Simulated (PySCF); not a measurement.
C2H5O2 (SMILES CC(=O)[OH2+]), charge +1, singlet, at the geometry of the source list; PBE/STO-3G in PySCF.

Here is a job for PySCF.
```python
from pyscf import gto, scf, dft

mol = gto.M(
    atom='''
C    -0.07943100    0.61048000   -0.06917100
O     0.08695300    1.81600400   -0.06917100
O    -1.31588000    0.04088400   -0.06917100
H    -1.94707700    0.78950200   -0.06917100
C     0.99434500   -0.43682800   -0.06917100
H     1.96875800    0.04778500   -0.06917100
H     0.88923000   -1.07243300    0.81257600
H     0.88923000   -1.07243300   -0.95091800
H    -1.48613000   -0.72296300    0.55336600
''',
    basis='sto-3g',
    charge=1,
    verbose=4,
)

mf = dft.RKS(mol)
mf.xc = 'pbe'
mf.diis = False
mf.damp = 0.3
mf.diis_start_cycle = 200
mf.max_cycle = 150
mf.kernel()
```

The log (banner, timings and long lists left out):

```
PySCF version 2.14.0

[INPUT] verbose = 4
[INPUT] num. atoms = 9
[INPUT] num. electrons = 32
[INPUT] charge = 1
[INPUT] spin (= nelec alpha-beta = 2S) = 0
[INPUT] symmetry False subgroup None
[INPUT] Mole.unit = angstrom
[INPUT] Symbol           X                Y                Z      unit          X                Y                Z       unit  Magmom
[...]
nuclear repulsion = 129.972261598038
number of shells = 17
number of NR pGTOs = 75
number of NR cGTOs = 25
basis = sto-3g
ecp = {}

******** <class 'pyscf.dft.rks.RKS'> ********
method = RKS
initial guess = minao
damping factor = 0.3
level_shift factor = 0
DIIS disabled
SCF conv_tol = 1e-09
SCF conv_tol_grad = None
SCF max_cycles = 150
direct_scf = True
direct_scf_tol = 1e-13
XC library pyscf.dft.libxc version 7.1.2
    S. Lehtola, C. Steigemann, M. J. T. Oliveira, and M. A. L. Marques,  SoftwareX 7, 1–5 (2018)
XC functionals = pbe
    J. P. Perdew, K. Burke, and M. Ernzerhof,  Phys. Rev. Lett. 77, 3865 (1996)
    J. P. Perdew, K. Burke, and M. Ernzerhof,  Phys. Rev. Lett. 78, 1396 (1997)
    J. P. Perdew, K. Burke, and M. Ernzerhof,  Phys. Rev. Lett. 77, 3865 (1996)
    J. P. Perdew, K. Burke, and M. Ernzerhof,  Phys. Rev. Lett. 78, 1396 (1997)
radial grids:
    Treutler-Ahlrichs [JCP 102, 346 (1995); DOI:10.1063/1.469408] (M4) radial grids

becke partition: Becke, JCP 88, 2547 (1988); DOI:10.1063/1.454033
pruning grids: <function nwchem_prune>
grids dens level: 3
symmetrized grids: False
atomic radii adjust function: <function treutler_atomic_radii_adjust>
small_rho_cutoff = 0
Set gradient conv threshold to 3.16228e-05
Initial guess from minao.
tot grids = 105440
init E= -227.002438173317
[...]
cycle= 1 E= -225.875510301988  delta_E= 1.13  |g|= 0.804  |ddm|= 3.69
[...]
cycle= 2 E= -225.308882823591  delta_E= 0.567  |g|= 1.74  |ddm|= 2.93
[...]
cycle= 3 E= -225.233075240537  delta_E= 0.0758  |g|= 1.42  |ddm|= 3.82
[...]
cycle= 4 E= -223.262805267734  delta_E= 1.97  |g|=  2.9  |ddm|= 5.84
[...]
cycle= 5 E= -224.225589946114  delta_E= -0.963  |g|= 2.15  |ddm|= 6.41
[...]
cycle= 6 E= -220.09247256218  delta_E= 4.13  |g|= 3.94  |ddm|= 7.64
[...]
cycle= 7 E= -219.856097938719  delta_E= 0.236  |g|= 4.16  |ddm|= 8.52
[...]
cycle= 8 E= -214.939363241689  delta_E= 4.92  |g|=  3.2  |ddm|= 9.82
[...]
cycle= 9 E= -214.442064974561  delta_E= 0.497  |g|= 3.67  |ddm|= 11.9
[...]
cycle= 10 E= -215.059477909945  delta_E= -0.617  |g|= 3.03  |ddm|= 11.9
[...]
cycle= 11 E= -214.385009220638  delta_E= 0.674  |g|= 3.65  |ddm|= 11.9
[...]
cycle= 12 E= -214.514521964192  delta_E= -0.13  |g|= 3.04  |ddm|=   12
[...]
cycle= 13 E= -214.390744191556  delta_E= 0.124  |g|= 3.65  |ddm|=   12
[...]
cycle= 14 E= -214.70101491903  delta_E= -0.31  |g|= 3.04  |ddm|=   12
[...]
cycle= 15 E= -214.393717747942  delta_E= 0.307  |g|= 3.65  |ddm|=   12
[...]
cycle= 16 E= -214.644092272337  delta_E= -0.25  |g|= 3.04  |ddm|=   12
[...]
cycle= 17 E= -214.392522039057  delta_E= 0.252  |g|= 3.65  |ddm|=   12
[...]
cycle= 18 E= -214.661530688234  delta_E= -0.269  |g|= 3.04  |ddm|=   12
[...]
cycle= 19 E= -214.392920606195  delta_E= 0.269  |g|= 3.65  |ddm|=   12
[...]
cycle= 20 E= -214.656270437873  delta_E= -0.263  |g|= 3.04  |ddm|=   12
[...]
cycle= 21 E= -214.392792441761  delta_E= 0.263  |g|= 3.65  |ddm|=   12
[...]
cycle= 22 E= -214.657847203832  delta_E= -0.265  |g|= 3.04  |ddm|=   12
[...]
cycle= 23 E= -214.392832023738  delta_E= 0.265  |g|= 3.65  |ddm|=   12
[...]
cycle= 24 E= -214.657377524381  delta_E= -0.265  |g|= 3.04  |ddm|=   12
[...]
cycle= 25 E= -214.392819883392  delta_E= 0.265  |g|= 3.65  |ddm|=   12
[...]
cycle= 26 E= -214.657516941224  delta_E= -0.265  |g|= 3.04  |ddm|=   12
[...]
cycle= 27 E= -214.392823528561  delta_E= 0.265  |g|= 3.65  |ddm|=   12
[...]
cycle= 28 E= -214.657475672597  delta_E= -0.265  |g|= 3.04  |ddm|=   12
[...]
cycle= 29 E= -214.392822434905  delta_E= 0.265  |g|= 3.65  |ddm|=   12
[...]
cycle= 30 E= -214.657487869627  delta_E= -0.265  |g|= 3.04  |ddm|=   12
[...]
cycle= 31 E= -214.39282275937  delta_E= 0.265  |g|= 3.65  |ddm|=   12
[...]
cycle= 32 E= -214.657484269152  delta_E= -0.265  |g|= 3.04  |ddm|=   12
[...]
cycle= 33 E= -214.392822662986  delta_E= 0.265  |g|= 3.65  |ddm|=   12
[...]
cycle= 34 E= -214.657485331334  delta_E= -0.265  |g|= 3.04  |ddm|=   12
[...]
cycle= 35 E= -214.392822691445  delta_E= 0.265  |g|= 3.65  |ddm|=   12
[...]
cycle= 36 E= -214.65748501814  delta_E= -0.265  |g|= 3.04  |ddm|=   12
[...]
cycle= 37 E= -214.392822683027  delta_E= 0.265  |g|= 3.65  |ddm|=   12
[...]
cycle= 38 E= -214.657485110468  delta_E= -0.265  |g|= 3.04  |ddm|=   12
[...]
cycle= 39 E= -214.392822685509  delta_E= 0.265  |g|= 3.65  |ddm|=   12
[...]
cycle= 40 E= -214.657485083257  delta_E= -0.265  |g|= 3.04  |ddm|=   12
[...]
cycle= 41 E= -214.392822684777  delta_E= 0.265  |g|= 3.65  |ddm|=   12
[...]
cycle= 42 E= -214.657485091276  delta_E= -0.265  |g|= 3.04  |ddm|=   12
[...]
cycle= 43 E= -214.392822684992  delta_E= 0.265  |g|= 3.65  |ddm|=   12
[...]
cycle= 44 E= -214.657485088912  delta_E= -0.265  |g|= 3.04  |ddm|=   12
[...]
cycle= 45 E= -214.392822684928  delta_E= 0.265  |g|= 3.65  |ddm|=   12
[...]
cycle= 46 E= -214.65748508961  delta_E= -0.265  |g|= 3.04  |ddm|=   12
[...]
cycle= 47 E= -214.392822684946  delta_E= 0.265  |g|= 3.65  |ddm|=   12
[...]
cycle= 48 E= -214.657485089404  delta_E= -0.265  |g|= 3.04  |ddm|=   12
[...]
cycle= 49 E= -214.392822684942  delta_E= 0.265  |g|= 3.65  |ddm|=   12
[...]
cycle= 50 E= -214.657485089464  delta_E= -0.265  |g|= 3.04  |ddm|=   12
[...]
cycle= 51 E= -214.392822684944  delta_E= 0.265  |g|= 3.65  |ddm|=   12
[...]
cycle= 52 E= -214.657485089446  delta_E= -0.265  |g|= 3.04  |ddm|=   12
[...]
cycle= 53 E= -214.392822684943  delta_E= 0.265  |g|= 3.65  |ddm|=   12
[...]
cycle= 54 E= -214.657485089452  delta_E= -0.265  |g|= 3.04  |ddm|=   12
[...]
cycle= 55 E= -214.392822684944  delta_E= 0.265  |g|= 3.65  |ddm|=   12
[...]
cycle= 56 E= -214.65748508945  delta_E= -0.265  |g|= 3.04  |ddm|=   12
[...]
[...]
[...]
cycle= 75 E= -214.392822684944  delta_E= 0.265  |g|= 3.65  |ddm|=   12
[...]
cycle= 76 E= -214.657485089451  delta_E= -0.265  |g|= 3.04  |ddm|=   12
[...]
cycle= 77 E= -214.392822684944  delta_E= 0.265  |g|= 3.65  |ddm|=   12
[...]
cycle= 78 E= -214.657485089451  delta_E= -0.265  |g|= 3.04  |ddm|=   12
[...]
cycle= 79 E= -214.392822684944  delta_E= 0.265  |g|= 3.65  |ddm|=   12
[...]
cycle= 80 E= -214.657485089451  delta_E= -0.265  |g|= 3.04  |ddm|=   12
[...]
cycle= 81 E= -214.392822684944  delta_E= 0.265  |g|= 3.65  |ddm|=   12
[...]
cycle= 82 E= -214.65748508945  delta_E= -0.265  |g|= 3.04  |ddm|=   12
[...]
cycle= 83 E= -214.392822684944  delta_E= 0.265  |g|= 3.65  |ddm|=   12
[...]
cycle= 84 E= -214.657485089451  delta_E= -0.265  |g|= 3.04  |ddm|=   12
[...]
cycle= 85 E= -214.392822684944  delta_E= 0.265  |g|= 3.65  |ddm|=   12
[...]
cycle= 86 E= -214.657485089451  delta_E= -0.265  |g|= 3.04  |ddm|=   12
[...]
cycle= 87 E= -214.392822684943  delta_E= 0.265  |g|= 3.65  |ddm|=   12
[...]
cycle= 88 E= -214.657485089451  delta_E= -0.265  |g|= 3.04  |ddm|=   12
[...]
cycle= 89 E= -214.392822684944  delta_E= 0.265  |g|= 3.65  |ddm|=   12
[...]
cycle= 90 E= -214.65748508945  delta_E= -0.265  |g|= 3.04  |ddm|=   12
[...]
cycle= 91 E= -214.392822684944  delta_E= 0.265  |g|= 3.65  |ddm|=   12
[...]
cycle= 92 E= -214.657485089451  delta_E= -0.265  |g|= 3.04  |ddm|=   12
[...]
cycle= 93 E= -214.392822684944  delta_E= 0.265  |g|= 3.65  |ddm|=   12
[...]
cycle= 94 E= -214.657485089451  delta_E= -0.265  |g|= 3.04  |ddm|=   12
[...]
cycle= 95 E= -214.392822684944  delta_E= 0.265  |g|= 3.65  |ddm|=   12
[...]
cycle= 96 E= -214.657485089451  delta_E= -0.265  |g|= 3.04  |ddm|=   12
[...]
cycle= 97 E= -214.392822684944  delta_E= 0.265  |g|= 3.65  |ddm|=   12
[...]
cycle= 98 E= -214.657485089451  delta_E= -0.265  |g|= 3.04  |ddm|=   12
[...]
cycle= 99 E= -214.392822684943  delta_E= 0.265  |g|= 3.65  |ddm|=   12
[...]
cycle= 100 E= -214.657485089451  delta_E= -0.265  |g|= 3.04  |ddm|=   12
[...]
cycle= 101 E= -214.392822684944  delta_E= 0.265  |g|= 3.65  |ddm|=   12
[...]
cycle= 102 E= -214.657485089451  delta_E= -0.265  |g|= 3.04  |ddm|=   12
[...]
cycle= 103 E= -214.392822684944  delta_E= 0.265  |g|= 3.65  |ddm|=   12
[...]
cycle= 104 E= -214.65748508945  delta_E= -0.265  |g|= 3.04  |ddm|=   12
[...]
cycle= 105 E= -214.392822684944  delta_E= 0.265  |g|= 3.65  |ddm|=   12
[...]
cycle= 106 E= -214.657485089451  delta_E= -0.265  |g|= 3.04  |ddm|=   12
[...]
cycle= 107 E= -214.392822684944  delta_E= 0.265  |g|= 3.65  |ddm|=   12
[...]
cycle= 108 E= -214.657485089451  delta_E= -0.265  |g|= 3.04  |ddm|=   12
[...]
cycle= 109 E= -214.392822684943  delta_E= 0.265  |g|= 3.65  |ddm|=   12
[...]
cycle= 110 E= -214.657485089451  delta_E= -0.265  |g|= 3.04  |ddm|=   12
[...]
cycle= 111 E= -214.392822684944  delta_E= 0.265  |g|= 3.65  |ddm|=   12
[...]
cycle= 112 E= -214.657485089451  delta_E= -0.265  |g|= 3.04  |ddm|=   12
[...]
cycle= 113 E= -214.392822684944  delta_E= 0.265  |g|= 3.65  |ddm|=   12
[...]
cycle= 114 E= -214.657485089451  delta_E= -0.265  |g|= 3.04  |ddm|=   12
[...]
cycle= 115 E= -214.392822684944  delta_E= 0.265  |g|= 3.65  |ddm|=   12
[...]
cycle= 116 E= -214.657485089451  delta_E= -0.265  |g|= 3.04  |ddm|=   12
[...]
cycle= 117 E= -214.392822684944  delta_E= 0.265  |g|= 3.65  |ddm|=   12
[...]
cycle= 118 E= -214.657485089451  delta_E= -0.265  |g|= 3.04  |ddm|=   12
[...]
cycle= 119 E= -214.392822684944  delta_E= 0.265  |g|= 3.65  |ddm|=   12
[...]
cycle= 120 E= -214.657485089451  delta_E= -0.265  |g|= 3.04  |ddm|=   12
[...]
cycle= 121 E= -214.392822684944  delta_E= 0.265  |g|= 3.65  |ddm|=   12
[...]
cycle= 122 E= -214.657485089451  delta_E= -0.265  |g|= 3.04  |ddm|=   12
[...]
cycle= 123 E= -214.392822684944  delta_E= 0.265  |g|= 3.65  |ddm|=   12
[...]
cycle= 124 E= -214.657485089451  delta_E= -0.265  |g|= 3.04  |ddm|=   12
[...]
cycle= 125 E= -214.392822684944  delta_E= 0.265  |g|= 3.65  |ddm|=   12
[...]
cycle= 126 E= -214.657485089451  delta_E= -0.265  |g|= 3.04  |ddm|=   12
[...]
cycle= 127 E= -214.392822684943  delta_E= 0.265  |g|= 3.65  |ddm|=   12
[...]
cycle= 128 E= -214.65748508945  delta_E= -0.265  |g|= 3.04  |ddm|=   12
[...]
cycle= 129 E= -214.392822684944  delta_E= 0.265  |g|= 3.65  |ddm|=   12
[...]
cycle= 130 E= -214.65748508945  delta_E= -0.265  |g|= 3.04  |ddm|=   12
[...]
cycle= 131 E= -214.392822684944  delta_E= 0.265  |g|= 3.65  |ddm|=   12
[...]
cycle= 132 E= -214.65748508945  delta_E= -0.265  |g|= 3.04  |ddm|=   12
[...]
cycle= 133 E= -214.392822684944  delta_E= 0.265  |g|= 3.65  |ddm|=   12
[...]
cycle= 134 E= -214.657485089451  delta_E= -0.265  |g|= 3.04  |ddm|=   12
[...]
cycle= 135 E= -214.392822684944  delta_E= 0.265  |g|= 3.65  |ddm|=   12
[...]
cycle= 136 E= -214.657485089451  delta_E= -0.265  |g|= 3.04  |ddm|=   12
[...]
cycle= 137 E= -214.392822684944  delta_E= 0.265  |g|= 3.65  |ddm|=   12
[...]
cycle= 138 E= -214.657485089451  delta_E= -0.265  |g|= 3.04  |ddm|=   12
[...]
cycle= 139 E= -214.392822684944  delta_E= 0.265  |g|= 3.65  |ddm|=   12
[...]
cycle= 140 E= -214.657485089451  delta_E= -0.265  |g|= 3.04  |ddm|=   12
[...]
cycle= 141 E= -214.392822684944  delta_E= 0.265  |g|= 3.65  |ddm|=   12
[...]
cycle= 142 E= -214.657485089451  delta_E= -0.265  |g|= 3.04  |ddm|=   12
[...]
cycle= 143 E= -214.392822684943  delta_E= 0.265  |g|= 3.65  |ddm|=   12
[...]
cycle= 144 E= -214.657485089451  delta_E= -0.265  |g|= 3.04  |ddm|=   12
[...]
cycle= 145 E= -214.392822684943  delta_E= 0.265  |g|= 3.65  |ddm|=   12
[...]
cycle= 146 E= -214.657485089451  delta_E= -0.265  |g|= 3.04  |ddm|=   12
[...]
cycle= 147 E= -214.392822684944  delta_E= 0.265  |g|= 3.65  |ddm|=   12
[...]
cycle= 148 E= -214.657485089451  delta_E= -0.265  |g|= 3.04  |ddm|=   12
[...]
cycle= 149 E= -214.392822684944  delta_E= 0.265  |g|= 3.65  |ddm|=   12
[...]
cycle= 150 E= -214.657485089451  delta_E= -0.265  |g|= 3.04  |ddm|=   12
SCF not converged.
SCF energy = -214.657485089451
```

Convergence was not reached.
